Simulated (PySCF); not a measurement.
# Cl2: core binding energies at several levels of theory

How much do the core binding energies of Cl2 (`ClCl`) depend on the level of theory, and what does each level cost?

Computed with PySCF 2.14.0, with density-fitted response routines of our own, on a single molecule in the gas phase. Atoms count from 0, in the outputs and in this text.

**Measured values to compare with.**

Zheng, Zhang, Jin, Southworth, Cheng, Phys. Chem. Chem. Phys. 2022, 24, 13587 reports, for the gas: Cl1s binding energy of Cl0 2830.2 eV.

The runs below are set against these values where they give the same quantity.

### Step 1. The starting structure

2 atoms, charge 0, multiplicity 1; geometry from: GFN2-xTB. The atoms were then displaced at random by about 0.01 Å, so the start is not that level's minimum.

Bonds of the start (Å): Cl0–Cl1 2.04.

### Step 2. Relaxing the molecule at PBE0-D3(BJ)/def2-SVP

What the job is given:

```
{"job": {"xc": "PBE0", "basis": "def2-SVP", "d3": "d3bj", "grid": 1, "shake": 0.01, "kind": "geom"}, "charge": 0, "multiplicity": 1}
Cl     1.030070    -0.028580     0.001500
Cl    -1.012580    -0.000230    -0.013630
```

Launch:

```
OMP_NUM_THREADS=1 python probes_run.py task.json out
```

This one command runs all jobs of the session in turn.

What it wrote:

```text
step   0  E = -919.76294829  max force = 0.005764
step   1  E = -919.76302744  max force = 0.002429
step   2  E = -919.76304398  max force = 0.000104
step   3  E = -919.76304399  max force = 0.000016
optimisation converged
```

It took 1.7 s on 1 thread of Arm Neoverse V1, shared host; peak memory 0.25 GiB.

Relaxation path:

| step | energy from step 0 (eV) | largest force component (eV/Å) |
| --- | --- | --- |
| 0 | 0.0000 | 0.2964 |
| 1 | -0.0022 | 0.1249 |
| 2 | -0.0026 | 0.0053 |
| 3 | -0.0026 | 0.0008 |

The bond:

| bond | before (Å) | after (Å) | change (Å) |
| --- | --- | --- | --- |
| Cl0–Cl1 | 2.043 | 2.026 | -0.017 |

The next job starts from the end point, and lists it.

| at the end point | value |
| --- | --- |
| point group (found at 0.08 Å tolerance) | Dinfh |
| rotational constants (GHz, main isotopes) | 7.044, 7.044 |
| dipole moment (D) | 0.00 |

### Step 3. Core holes by ΔSCF: SCAN, X2C

What the job is given:

```
{"job": {"kind": "xps"}, "charge": 0, "multiplicity": 1}
Cl     1.021464    -0.028672     0.001583
Cl    -1.003974    -0.000138    -0.013713
```

With the program's defaults for keys left out, this is: delta-SCF UKS SCAN, pcX-2 on the ionised atom, pcseg-1 elsewhere, spin-free X2C.

What it wrote:

```text
ground state, core basis on atom 0 (Cl), 78 functions
  cycle   1  E = -923.13722593  |g| = 1.59e-01
  cycle   2  E = -923.13950861  |g| = 6.79e-02
  cycle   3  E = -923.14021728  |g| = 3.39e-02
  cycle   4  E = -923.14047309  |g| = 7.95e-03
  cycle   5  E = -923.14048340  |g| = 9.62e-04
  cycle   6  E = -923.14048505  |g| = 9.70e-04
  cycle   7  E = -923.14048650  |g| = 5.71e-05
  E(ground) = -923.12850008 Eh
hole in Cl 1s of atom 0
  cycle   1  E = -817.87866669  |g| = 5.47e+00
  cycle   2  E = -818.24889441  |g| = 2.21e+00
  cycle   3  E = -818.39082766  |g| = 1.09e+00
  cycle   4  E = -818.99402762  |g| = 4.20e-01
  cycle   5  E = -819.10899044  |g| = 7.73e-02
  cycle   6  E = -819.11150214  |g| = 3.94e-02
  cycle   7  E = -819.11209197  |g| = 7.00e-03
  cycle   8  E = -819.11212037  |g| = 3.10e-03
  cycle   9  E = -819.11212694  |g| = 1.19e-03
  cycle  10  E = -819.11212904  |g| = 3.81e-04
  E(ion) = -819.10446414 Eh   <S^2> = 0.7549   hole on atom = 1.000   binding energy = 2830.638 eV
hole in Cl 2p of atom 0
  cycle   1  E = -915.01409524  |g| = 1.70e+00
  cycle   2  E = -914.89616808  |g| = 1.35e+00
  cycle   3  E = -915.33075218  |g| = 4.62e-01
  cycle   4  E = -915.45565354  |g| = 1.56e-01
  cycle   5  E = -915.47022747  |g| = 3.96e-02
  cycle   6  E = -915.47084886  |g| = 1.41e-02
  cycle   7  E = -915.47092311  |g| = 1.38e-03
  cycle   8  E = -915.47092524  |g| = 5.05e-04
  cycle   9  E = -915.47092616  |g| = 2.14e-04
  E(ion) = -915.46235772 Eh   <S^2> = 0.7531   hole on atom = 1.001   binding energy = 208.606 eV
  2p3/2 = 207.956 eV   2p1/2 = 209.614 eV
```

It took 1.6 s on 1 thread of Arm Neoverse V1, shared host; peak memory 0.26 GiB.

Binding energies by hole, beside the orbital energy of the ground state; the difference holds orbital relaxation and, for a density functional, its self-interaction error:

| hole | stands for | environment | ΔSCF (eV; 2p as the shell's mean) | −ε (eV) | ⟨S²⟩ | measured (eV) |
| --- | --- | --- | --- | --- | --- | --- |
| Cl1s on Cl0 | Cl0, Cl1 | chlorine bonded to Cl | 2830.64 | 2765.3 | 0.755 | 2830.20 |
| Cl2p on Cl0 | Cl0, Cl1 | chlorine bonded to Cl | 208.51 | 195.0 | 0.753 | – |

Measured: gas; Zheng, Zhang, Jin, Southworth, Cheng, Phys. Chem. Chem. Phys. 2022, 24, 13587.

Each hole run stands for the others of its class of like atoms.

With the spin-orbit splitting: Cl0 2p3/2 207.96, 2p1/2 209.61 eV. The table gives each 2p level as the mean over the whole 2p shell (two parts 2p3/2, one part 2p1/2), which differs a little from the single hole in the log.

### Step 4. X-ray photoelectron lines: r2SCAN, X2C

What the job is given:

```
{"job": {"kind": "xps", "xc": "r2SCAN"}, "charge": 0, "multiplicity": 1}
Cl     1.021464    -0.028672     0.001583
Cl    -1.003974    -0.000138    -0.013713
```

Level: delta-SCF UKS r2SCAN, pcX-2 on the ionised atom, pcseg-1 elsewhere, spin-free X2C.

What it wrote:

```text
ground state, core basis on atom 0 (Cl), 78 functions
  cycle   1  E = -922.97624357  |g| = 1.61e-01
  cycle   2  E = -922.97805319  |g| = 6.85e-02
  cycle   3  E = -922.97867587  |g| = 3.95e-02
  cycle   4  E = -922.97900052  |g| = 1.10e-02
  cycle   5  E = -922.97903529  |g| = 4.06e-03
  cycle   6  E = -922.97904037  |g| = 3.80e-04
  E(ground) = -922.98004084 Eh
hole in Cl 1s of atom 0
  cycle   1  E = -817.74678716  |g| = 5.46e+00
  cycle   2  E = -817.98865940  |g| = 2.24e+00
  cycle   3  E = -818.12726763  |g| = 1.18e+00
  cycle   4  E = -818.83685431  |g| = 4.53e-01
  cycle   5  E = -818.97164162  |g| = 6.81e-02
  cycle   6  E = -818.97382333  |g| = 3.14e-02
  cycle   7  E = -818.97420391  |g| = 6.28e-03
  cycle   8  E = -818.97422838  |g| = 2.15e-03
  cycle   9  E = -818.97423514  |g| = 7.59e-04
  cycle  10  E = -818.97423513  |g| = 2.03e-04
  E(ion) = -818.97393613 Eh   <S^2> = 0.7522   hole on atom = 1.000   binding energy = 2830.150 eV
hole in Cl 2p of atom 0
  cycle   1  E = -914.86072083  |g| = 1.65e+00
  cycle   2  E = -914.72017685  |g| = 1.34e+00
  cycle   3  E = -915.17550395  |g| = 4.56e-01
  cycle   4  E = -915.29819254  |g| = 1.52e-01
  cycle   5  E = -915.31253707  |g| = 3.98e-02
  cycle   6  E = -915.31322603  |g| = 6.21e-03
  cycle   7  E = -915.31324450  |g| = 1.01e-03
  cycle   8  E = -915.31324520  |g| = 3.64e-04
  E(ion) = -915.31369487 Eh   <S^2> = 0.7565   hole on atom = 1.001   binding energy = 208.612 eV
  2p3/2 = 207.767 eV   2p1/2 = 209.456 eV
```

Wall time 1.6 s (1 thread of Arm Neoverse V1, shared host); peak memory 0.26 GiB.

Binding energies by hole, beside the orbital energy of the ground state; the difference holds orbital relaxation and, for a density functional, its self-interaction error:

| hole | stands for | environment | ΔSCF (eV; 2p as the shell's mean) | −ε (eV) | ⟨S²⟩ | measured (eV) |
| --- | --- | --- | --- | --- | --- | --- |
| Cl1s on Cl0 | Cl0, Cl1 | chlorine bonded to Cl | 2830.15 | 2764.5 | 0.752 | 2830.20 |
| Cl2p on Cl0 | Cl0, Cl1 | chlorine bonded to Cl | 208.33 | 194.8 | 0.757 | – |

Measured: gas; Zheng, Zhang, Jin, Southworth, Cheng, Phys. Chem. Chem. Phys. 2022, 24, 13587.

Each hole run stands for the others of its class of like atoms.

With the spin-orbit splitting: Cl0 2p3/2 207.77, 2p1/2 209.46 eV. The table gives each 2p level as the mean over the whole 2p shell (two parts 2p3/2, one part 2p1/2), which differs a little from the single hole in the log.

### Step 5. Core holes by ΔSCF: B3LYP, X2C

What the job is given:

```
{"job": {"kind": "xps", "xc": "B3LYP"}, "charge": 0, "multiplicity": 1}
Cl     1.021464    -0.028672     0.001583
Cl    -1.003974    -0.000138    -0.013713
```

Method: delta-SCF UKS B3LYP, pcX-2 on the ionised atom, pcseg-1 elsewhere, spin-free X2C.

What it wrote:

```text
ground state, core basis on atom 0 (Cl), 78 functions
  cycle   1  E = -923.07938676  |g| = 1.44e-01
  cycle   2  E = -923.08152957  |g| = 9.65e-02
  cycle   3  E = -923.08333962  |g| = 2.51e-02
  cycle   4  E = -923.08347507  |g| = 9.07e-03
  cycle   5  E = -923.08350001  |g| = 2.57e-03
  cycle   6  E = -923.08349832  |g| = 1.81e-04
  E(ground) = -923.08294203 Eh
hole in Cl 1s of atom 0
  cycle   1  E = -817.91323110  |g| = 5.52e+00
  cycle   2  E = -818.34801187  |g| = 2.18e+00
  cycle   3  E = -818.64632867  |g| = 9.73e-01
  cycle   4  E = -819.06841437  |g| = 3.57e-01
  cycle   5  E = -819.14771907  |g| = 4.94e-02
  cycle   6  E = -819.14874180  |g| = 2.26e-02
  cycle   7  E = -819.14894530  |g| = 3.05e-03
  cycle   8  E = -819.14894986  |g| = 6.01e-04
  cycle   9  E = -819.14895085  |g| = 1.56e-04
  E(ion) = -819.14836671 Eh   <S^2> = 0.7517   hole on atom = 1.000   binding energy = 2828.204 eV
hole in Cl 2p of atom 0
  cycle   1  E = -914.97835649  |g| = 1.65e+00
  cycle   2  E = -914.93705511  |g| = 1.29e+00
  cycle   3  E = -915.36398616  |g| = 3.26e-01
  cycle   4  E = -915.42267993  |g| = 1.13e-01
  cycle   5  E = -915.43044933  |g| = 2.10e-02
  cycle   6  E = -915.43064004  |g| = 4.01e-03
  cycle   7  E = -915.43064907  |g| = 8.56e-04
  cycle   8  E = -915.43065091  |g| = 3.10e-04
  E(ion) = -915.43018606 Eh   <S^2> = 0.7566   hole on atom = 1.001   binding energy = 208.242 eV
  2p3/2 = 207.426 eV   2p1/2 = 209.103 eV
```

It took 1.9 s on 1 thread of Arm Neoverse V1, shared host; peak memory 0.28 GiB.

Binding energies by hole, beside the orbital energy of the ground state; the difference holds orbital relaxation and, for a density functional, its self-interaction error:

| hole | stands for | environment | ΔSCF (eV; 2p as the shell's mean) | −ε (eV) | ⟨S²⟩ | measured (eV) |
| --- | --- | --- | --- | --- | --- | --- |
| Cl1s on Cl0 | Cl0, Cl1 | chlorine bonded to Cl | 2828.20 | 2773.7 | 0.752 | 2830.20 |
| Cl2p on Cl0 | Cl0, Cl1 | chlorine bonded to Cl | 207.98 | 197.8 | 0.757 | – |

Measured: gas; Zheng, Zhang, Jin, Southworth, Cheng, Phys. Chem. Chem. Phys. 2022, 24, 13587.

Each hole run stands for the others of its class of like atoms.

With the spin-orbit splitting: Cl0 2p3/2 207.43, 2p1/2 209.10 eV. The table gives each 2p level as the mean over the whole 2p shell (two parts 2p3/2, one part 2p1/2), which differs a little from the single hole in the log.

### Step 6. Core-electron binding energies: PBE0, X2C

What the job is given:

```
{"job": {"kind": "xps", "xc": "PBE0"}, "charge": 0, "multiplicity": 1}
Cl     1.021464    -0.028672     0.001583
Cl    -1.003974    -0.000138    -0.013713
```

With the program's defaults for keys left out, this is: delta-SCF UKS PBE0, pcX-2 on the ionised atom, pcseg-1 elsewhere, spin-free X2C.

What it wrote:

```text
ground state, core basis on atom 0 (Cl), 78 functions
  cycle   1  E = -922.73995837  |g| = 1.50e-01
  cycle   2  E = -922.74217997  |g| = 9.63e-02
  cycle   3  E = -922.74408409  |g| = 2.37e-02
  cycle   4  E = -922.74420405  |g| = 6.02e-03
  cycle   5  E = -922.74421435  |g| = 1.96e-03
  cycle   6  E = -922.74421599  |g| = 1.94e-04
  E(ground) = -922.74385746 Eh
hole in Cl 1s of atom 0
  cycle   1  E = -817.59533212  |g| = 5.51e+00
  cycle   2  E = -818.13218882  |g| = 2.06e+00
  cycle   3  E = -818.44444005  |g| = 8.58e-01
  cycle   4  E = -818.77303066  |g| = 3.06e-01
  cycle   5  E = -818.83115867  |g| = 3.68e-02
  cycle   6  E = -818.83169736  |g| = 1.70e-02
  cycle   7  E = -818.83181062  |g| = 2.10e-03
  cycle   8  E = -818.83181322  |g| = 5.09e-04
  cycle   9  E = -818.83181450  |g| = 1.78e-04
  E(ion) = -818.83143263 Eh   <S^2> = 0.7518   hole on atom = 1.000   binding energy = 2827.601 eV
hole in Cl 2p of atom 0
  cycle   1  E = -914.64540350  |g| = 1.65e+00
  cycle   2  E = -914.67237592  |g| = 1.20e+00
  cycle   3  E = -915.04587334  |g| = 2.87e-01
  cycle   4  E = -915.09228464  |g| = 9.59e-02
  cycle   5  E = -915.09786516  |g| = 1.64e-02
  cycle   6  E = -915.09798206  |g| = 3.43e-03
  cycle   7  E = -915.09799454  |g| = 1.01e-03
  cycle   8  E = -915.09799809  |g| = 3.48e-04
  E(ion) = -915.09771095 Eh   <S^2> = 0.7581   hole on atom = 1.001   binding energy = 208.062 eV
  2p3/2 = 207.253 eV   2p1/2 = 208.925 eV
```

Run time: 1.8 s. Hardware: 1 thread of Arm Neoverse V1, shared host; peak memory 0.28 GiB.

Binding energies by hole, beside the orbital energy of the ground state; the difference holds orbital relaxation and, for a density functional, its self-interaction error:

| hole | stands for | environment | ΔSCF (eV; 2p as the shell's mean) | −ε (eV) | ⟨S²⟩ | measured (eV) |
| --- | --- | --- | --- | --- | --- | --- |
| Cl1s on Cl0 | Cl0, Cl1 | chlorine bonded to Cl | 2827.60 | 2778.7 | 0.752 | 2830.20 |
| Cl2p on Cl0 | Cl0, Cl1 | chlorine bonded to Cl | 207.81 | 199.1 | 0.758 | – |

Measured: gas; Zheng, Zhang, Jin, Southworth, Cheng, Phys. Chem. Chem. Phys. 2022, 24, 13587.

Each hole run stands for the others of its class of like atoms.

With the spin-orbit splitting: Cl0 2p3/2 207.25, 2p1/2 208.93 eV. The table gives each 2p level as the mean over the whole 2p shell (two parts 2p3/2, one part 2p1/2), which differs a little from the single hole in the log.

### Step 7. X-ray photoelectron lines: PBE, X2C

What the job is given:

```
{"job": {"kind": "xps", "xc": "PBE"}, "charge": 0, "multiplicity": 1}
Cl     1.021464    -0.028672     0.001583
Cl    -1.003974    -0.000138    -0.013713
```

Level: delta-SCF UKS PBE, pcX-2 on the ionised atom, pcseg-1 elsewhere, spin-free X2C.

What it wrote:

```text
ground state, core basis on atom 0 (Cl), 78 functions
  cycle   1  E = -922.68095411  |g| = 1.43e-01
  cycle   2  E = -922.68345105  |g| = 8.31e-02
  cycle   3  E = -922.68447183  |g| = 4.19e-02
  cycle   4  E = -922.68477505  |g| = 1.91e-02
  cycle   5  E = -922.68489851  |g| = 3.51e-03
  cycle   6  E = -922.68489626  |g| = 8.71e-04
  cycle   7  E = -922.68489861  |g| = 3.58e-05
  E(ground) = -922.68440077 Eh
hole in Cl 1s of atom 0
  cycle   1  E = -817.58430851  |g| = 5.55e+00
  cycle   2  E = -817.44533719  |g| = 2.52e+00
  cycle   3  E = -817.66582634  |g| = 1.40e+00
  cycle   4  E = -818.63952040  |g| = 5.27e-01
  cycle   5  E = -818.81757101  |g| = 1.22e-01
  cycle   6  E = -818.82660035  |g| = 3.10e-02
  cycle   7  E = -818.82697959  |g| = 5.40e-03
  cycle   8  E = -818.82698890  |g| = 2.26e-03
  cycle   9  E = -818.82699056  |g| = 5.80e-04
  cycle  10  E = -818.82699077  |g| = 3.66e-05
  E(ion) = -818.82647181 Eh   <S^2> = 0.7512   hole on atom = 1.000   binding energy = 2826.118 eV
hole in Cl 2p of atom 0
  cycle   1  E = -914.60009687  |g| = 1.66e+00
  cycle   2  E = -914.02161654  |g| = 1.59e+00
  cycle   3  E = -914.81516768  |g| = 6.12e-01
  cycle   4  E = -915.01457411  |g| = 2.44e-01
  cycle   5  E = -915.05194021  |g| = 4.97e-02
  cycle   6  E = -915.05301282  |g| = 1.74e-02
  cycle   7  E = -915.05311233  |g| = 3.77e-03
  cycle   8  E = -915.05312067  |g| = 9.29e-04
  cycle   9  E = -915.05312089  |g| = 1.34e-04
  E(ion) = -915.05273146 Eh   <S^2> = 0.7538   hole on atom = 1.001   binding energy = 207.668 eV
  2p3/2 = 206.787 eV   2p1/2 = 208.489 eV
```

It took 1.1 s on 1 thread of Arm Neoverse V1, shared host; peak memory 0.28 GiB.

Binding energies by hole, beside the orbital energy of the ground state; the difference holds orbital relaxation and, for a density functional, its self-interaction error:

| hole | stands for | environment | ΔSCF (eV; 2p as the shell's mean) | −ε (eV) | ⟨S²⟩ | measured (eV) |
| --- | --- | --- | --- | --- | --- | --- |
| Cl1s on Cl0 | Cl0, Cl1 | chlorine bonded to Cl | 2826.12 | 2750.0 | 0.751 | 2830.20 |
| Cl2p on Cl0 | Cl0, Cl1 | chlorine bonded to Cl | 207.35 | 191.7 | 0.754 | – |

Measured: gas; Zheng, Zhang, Jin, Southworth, Cheng, Phys. Chem. Chem. Phys. 2022, 24, 13587.

Each hole run stands for the others of its class of like atoms.

With the spin-orbit splitting: Cl0 2p3/2 206.79, 2p1/2 208.49 eV. The table gives each 2p level as the mean over the whole 2p shell (two parts 2p3/2, one part 2p1/2), which differs a little from the single hole in the log.

### Step 8. Core-electron binding energies: TPSS, X2C

What the job is given:

```
{"job": {"kind": "xps", "xc": "TPSS"}, "charge": 0, "multiplicity": 1}
Cl     1.021464    -0.028672     0.001583
Cl    -1.003974    -0.000138    -0.013713
```

With the program's defaults for keys left out, this is: delta-SCF UKS TPSS, pcX-2 on the ionised atom, pcseg-1 elsewhere, spin-free X2C.

What it wrote:

```text
ground state, core basis on atom 0 (Cl), 78 functions
  cycle   1  E = -923.08641630  |g| = 1.94e-01
  cycle   2  E = -923.08877891  |g| = 7.99e-02
  cycle   3  E = -923.08944349  |g| = 5.33e-02
  cycle   4  E = -923.08996599  |g| = 2.01e-02
  cycle   5  E = -923.09009414  |g| = 4.67e-03
  cycle   6  E = -923.09010311  |g| = 8.81e-04
  cycle   7  E = -923.09010204  |g| = 3.41e-05
  E(ground) = -923.09018332 Eh
hole in Cl 1s of atom 0
  cycle   1  E = -817.89174265  |g| = 5.54e+00
  cycle   2  E = -817.84306175  |g| = 2.42e+00
  cycle   3  E = -818.04946867  |g| = 1.33e+00
  cycle   4  E = -818.95732301  |g| = 5.11e-01
  cycle   5  E = -819.12681146  |g| = 9.93e-02
  cycle   6  E = -819.13251627  |g| = 3.02e-02
  cycle   7  E = -819.13286723  |g| = 5.34e-03
  cycle   8  E = -819.13287759  |g| = 1.94e-03
  cycle   9  E = -819.13287870  |g| = 4.09e-04
  E(ion) = -819.13283564 Eh   <S^2> = 0.7513   hole on atom = 1.000   binding energy = 2828.824 eV
hole in Cl 2p of atom 0
  cycle   1  E = -915.00646049  |g| = 1.66e+00
  cycle   2  E = -914.79706309  |g| = 1.43e+00
  cycle   3  E = -915.29968627  |g| = 4.93e-01
  cycle   4  E = -915.44265429  |g| = 1.63e-01
  cycle   5  E = -915.45895005  |g| = 4.70e-02
  cycle   6  E = -915.45991712  |g| = 6.96e-03
  cycle   7  E = -915.45993600  |g| = 9.16e-04
  cycle   8  E = -915.45993553  |g| = 1.81e-04
  E(ion) = -915.46003201 Eh   <S^2> = 0.7545   hole on atom = 1.001   binding energy = 207.627 eV
  2p3/2 = 206.755 eV   2p1/2 = 208.451 eV
```

Wall time 1.6 s (1 thread of Arm Neoverse V1, shared host); peak memory 0.28 GiB.

Binding energies by hole, beside the orbital energy of the ground state; the difference holds orbital relaxation and, for a density functional, its self-interaction error:

| hole | stands for | environment | ΔSCF (eV; 2p as the shell's mean) | −ε (eV) | ⟨S²⟩ | measured (eV) |
| --- | --- | --- | --- | --- | --- | --- |
| Cl1s on Cl0 | Cl0, Cl1 | chlorine bonded to Cl | 2828.82 | 2758.9 | 0.751 | 2830.20 |
| Cl2p on Cl0 | Cl0, Cl1 | chlorine bonded to Cl | 207.32 | 192.3 | 0.755 | – |

Measured: gas; Zheng, Zhang, Jin, Southworth, Cheng, Phys. Chem. Chem. Phys. 2022, 24, 13587.

Each hole run stands for the others of its class of like atoms.

With the spin-orbit splitting: Cl0 2p3/2 206.75, 2p1/2 208.45 eV. The table gives each 2p level as the mean over the whole 2p shell (two parts 2p3/2, one part 2p1/2), which differs a little from the single hole in the log.

### Step 9. Core holes by ΔSCF: HF, X2C

What the job is given:

```
{"job": {"kind": "xps", "xc": "HF"}, "charge": 0, "multiplicity": 1}
Cl     1.021464    -0.028672     0.001583
Cl    -1.003974    -0.000138    -0.013713
```

Level: delta-SCF UKS HF, pcX-2 on the ionised atom, pcseg-1 elsewhere, spin-free X2C.

What it wrote:

```text
ground state, core basis on atom 0 (Cl), 78 functions
  cycle   1  E = -921.59855019  |g| = 2.43e-01
  cycle   2  E = -921.61231029  |g| = 1.03e-01
  cycle   3  E = -921.61444210  |g| = 1.63e-02
  cycle   4  E = -921.61456758  |g| = 3.18e-03
  cycle   5  E = -921.61457317  |g| = 6.06e-04
  cycle   6  E = -921.61457337  |g| = 2.72e-04
  E(ground) = -921.61457337 Eh
hole in Cl 1s of atom 0
  cycle   1  E = -816.33854029  |g| = 5.41e+00
  cycle   2  E = -817.39556605  |g| = 1.19e+00
  cycle   3  E = -817.54834979  |g| = 1.55e-01
  cycle   4  E = -817.55658826  |g| = 3.39e-02
  cycle   5  E = -817.55713216  |g| = 6.58e-03
  cycle   6  E = -817.55720726  |g| = 3.19e-03
  cycle   7  E = -817.55723170  |g| = 2.05e-03
  cycle   8  E = -817.55724597  |g| = 1.41e-03
  cycle   9  E = -817.55725762  |g| = 5.19e-04
  cycle  10  E = -817.55725915  |g| = 5.86e-05
  E(ion) = -817.55725915 Eh   <S^2> = 0.7566   hole on atom = 1.000   binding energy = 2831.544 eV
hole in Cl 2p of atom 0
  cycle   1  E = -913.52398759  |g| = 1.62e+00
  cycle   2  E = -913.89807997  |g| = 6.10e-01
  cycle   3  E = -913.97426990  |g| = 4.55e-02
  cycle   4  E = -913.97625653  |g| = 2.29e-02
  cycle   5  E = -913.97692883  |g| = 1.32e-02
  cycle   6  E = -913.97748867  |g| = 8.37e-03
  cycle   7  E = -913.97779510  |g| = 5.01e-03
  cycle   8  E = -913.97792520  |g| = 1.69e-03
  cycle   9  E = -913.97793619  |g| = 3.17e-04
  E(ion) = -913.97793619 Eh   <S^2> = 0.8128   hole on atom = 1.001   binding energy = 207.803 eV
  2p3/2 = 207.223 eV   2p1/2 = 208.829 eV
```

Wall time 1.1 s (1 thread of Arm Neoverse V1, shared host); peak memory 0.28 GiB.

Binding energies by hole, beside the orbital energy of the ground state; the difference holds orbital relaxation and, for a density functional, its self-interaction error:

| hole | stands for | environment | ΔSCF (eV; 2p as the shell's mean) | −ε (eV) | ⟨S²⟩ | measured (eV) |
| --- | --- | --- | --- | --- | --- | --- |
| Cl1s on Cl0 | Cl0, Cl1 | chlorine bonded to Cl | 2831.54 | 2864.7 | 0.757 | 2830.20 |
| Cl2p on Cl0 | Cl0, Cl1 | chlorine bonded to Cl | 207.76 | 220.1 | 0.813 | – |

Measured: gas; Zheng, Zhang, Jin, Southworth, Cheng, Phys. Chem. Chem. Phys. 2022, 24, 13587.

Each hole run stands for the others of its class of like atoms.

With the spin-orbit splitting: Cl0 2p3/2 207.22, 2p1/2 208.83 eV. The table gives each 2p level as the mean over the whole 2p shell (two parts 2p3/2, one part 2p1/2), which differs a little from the single hole in the log.

(Part 1 of 2 ends here.)
